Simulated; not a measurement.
According to r²SCAN in a plane-wave PAW code, CsBr in the CsCl type structure (Pm-3m) relaxes to a = 4.324 Å. Cs has 8 nearest neighbours from 3.74 Å (cubic); Br has 8 nearest neighbours from 3.74 Å (cubic). Its formation energy from the elements is -2.03 eV/atom, with no fitted shifts.

It is gapped at this level: 5.19 eV (smallest direct gap 5.19 eV). The valence maximum lies at M and the conduction minimum at Γ. The screened hybrid HSE06 puts the gap at 5.60 eV. Gap from r²SCAN with spin–orbit coupling: 5.02 eV. Electrons at the band edge weigh 0.32 mₑ (isotropic). The hole mass is 0.57, 4.1, 4.1 mₑ (principal values).

An equation-of-state fit gives a bulk modulus of 15.4 GPa. Bader charges are Cs +0.84, Br -0.84 e.

Measured, for comparison: gap (eV) 7.30 [temperature not stated; as given in arXiv:cond-mat/9809176] against 5.19 (5.02 with spin–orbit coupling); HSE06 5.60; ΔH_f (eV/atom) -2.10 [room temperature; 298 K; as given in Amanda Wang, Ryan Kingsbury, Matthew McDermott et al., Scientific Reports (2021), doi:10.1038/s41598-021-94550-5] against -2.03. The calculation is for a static lattice.

Symmetry was held in the r²SCAN relaxation. The references are the lowest solids computed at this level, not always the standard phases. Scalar-relativistic: spin–orbit coupling is off unless named, which matters more the heavier the elements.

Potentials: the later of the program's two PAW sets.
